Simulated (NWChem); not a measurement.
# PBE0/def2-SVP run of CH3N (methanimine)

Aim: the vertical ionisation energy of CH3N (methanimine) at PBE0/def2-SVP, from 2 runs. 

Program for the calculation: NWChem 7.3.0.

**Measured values to compare with.**

NIST CCCBDB quotes, for the gas: dipole moment 2 D.

The runs below are set against these values where they give the same quantity.

## (1) Starting point

CH3N: 5 atoms, total charge 0, spin state singlet. SMILES: `C=N`. The shape is that of a PBE0-D4/def2-TZVP optimisation.

Bond lengths: C1–N2 1.261 Å, C1–H3 1.096 Å, C1–H4 1.092 Å, N2–H5 1.021 Å. Angles: C1–N2–H5 111.0°, N2–C1–H3 124.9°, N2–C1–H4 118.8°, H3–C1–H4 116.3°.

## (2) The energy at PBE0/def2-SVP

Input file job.nw:

```
start job
title "CH3N"
memory stack 880 mb heap 220 mb global 1100 mb
charge 0

geometry units atomic noautosym nocenter noautoz
  C   -0.07029781  -0.73037915   0.07180959
  N    1.17767732   1.23644780  -0.42688913
  H   -2.06017942  -0.75702429   0.64760914
  H    0.86454970  -2.56416938  -0.06840809
  H    0.08825021   2.81531398  -0.22412152
end

basis spherical bse
  * library def2-SVP
end

dft
  xc pbe0
  grid fine
  convergence energy 1e-08
  maxiter 100
  mulliken
  noprint "final vectors analysis"
end

task dft energy
```

Run with:

```sh
$ nwchem job.nw > job.out
```

The program printed:

```text
[...]
          Wavefunction type:  closed shell.
          No. of atoms     :     5
          No. of electrons :    16
[...]
          Charge           :     0
          Spin multiplicity:     1
[...]
          AO basis - number of functions:    43
[...]
              XC Information
              --------------
                         PBE0 Method XC Functional
                     Hartree-Fock (Exact) Exchange  0.250
          PerdewBurkeErnzerhof Exchange Functional  0.750
            Perdew 1991 LDA Correlation Functional  1.000 local
           PerdewBurkeErnz. Correlation Functional  1.000 non-local
[...]
 d= 0,ls=0.0,diis     1    -94.4014516762 -1.27D+02  1.87D-02  2.96D-01     0.3
[...]
 d= 0,ls=0.0,diis    10    -94.4406882491 -1.08D-10  1.82D-07  1.14D-10     1.9
         Total DFT energy =      -94.440688249099
      One electron energy =     -192.180776620985
           Coulomb energy =       77.970250117701
    Exchange-Corr. energy =      -13.282078967262
 Nuclear repulsion energy =       33.051917221447
[...]
      Total Density - Mulliken Population Analysis
     ---------------------------------------------
    Atom       Charge   Shell Charges
 -----------   ------   -------------------------------------------------------
    1 C    6     6.03   1.99  0.92  0.25  2.03  0.81  0.05
    2 N    7     7.19   1.99  1.04  0.56  2.32  1.26  0.03
    3 H    1     0.96   0.75  0.18  0.02
    4 H    1     0.94   0.75  0.17  0.02
    5 H    1     0.89   0.73  0.11  0.05
[...]
```

It took 2.5 s on 1 thread of Intel Xeon 6975P-C (Granite Rapids), shared host; peak memory 0.11 GiB.

## (3) The doublet cation

Input file ch3n.nw:

```
start ch3n
title "CH3N"
memory stack 880 mb heap 220 mb global 1100 mb
charge 1
geometry noautosym nocenter noautoz
  C     -0.037200    -0.386500     0.038000
  N      0.623200     0.654300    -0.225900
  H     -1.090200    -0.400600     0.342700
  H      0.457500    -1.356900    -0.036200
  H      0.046700     1.489800    -0.118600
end
basis spherical bse
  * library def2-SVP
end
dft
  xc pbe0
  mult 2
  grid fine
  convergence energy 1e-08
  iterations 100
  mulliken
  print low
end
task dft energy
```

Run with:

```sh
$ nwchem ch3n.nw > ch3n.out
```

The program printed:

```text
[...]
 d= 0,ls=0.0,diis     1    -93.9177754029 -1.27D+02  1.52D-02  2.66D-01     0.4
[...]
 d= 0,ls=0.0,diis    13    -94.0580999883 -9.05D-10  9.33D-08  2.14D-11     4.0
[...]
         Total DFT energy =      -94.058099988338
      One electron energy =     -186.589285668286
           Coulomb energy =       72.411736856066
    Exchange-Corr. energy =      -12.932470755507
 Nuclear repulsion energy =       33.051919579389
[...]
      Total Density - Mulliken Population Analysis
     ---------------------------------------------
    Atom       Charge   Shell Charges
 -----------   ------   -------------------------------------------------------
    1 C    6     5.90   1.99  0.96  0.25  2.00  0.67  0.04
    2 N    7     6.84   1.99  1.06  0.42  2.30  1.05  0.02
    3 H    1     0.76   0.67  0.06  0.03
    4 H    1     0.77   0.69  0.06  0.02
    5 H    1     0.73   0.65  0.03  0.05
[...]
      <S2> =      0.7643 (Exact =     0.7500)
[...]
```

Run time: 4.8 s. Hardware: 1 thread of Intel Xeon 6975P-C (Granite Rapids), shared host; peak memory 0.11 GiB.

## (4) Summary of results

Level: PBE0/def2-SVP.

```
                                          quantity         value
                        singlet CH3N: total energy  -94.44069 Eh
                       singlet CH3N: dipole moment        1.93 D
                      doublet cation: total energy  -94.05810 Eh
                              doublet cation: ⟨S²⟩         0.764
vertical ionisation energy (to the doublet cation)     10.411 eV
```

**Reading.** The vertical ionisation energy comes to 10.41 eV (240 kcal/mol). At PBE0/def2-SVP: The measured dipole moment is 2.00 D (NIST CCCBDB); the computed value is 0.07 D (4 %) too low. Mulliken charges (doublet cation) run from +0.10 on C1 to +0.27 on H5; they depend strongly on the basis.
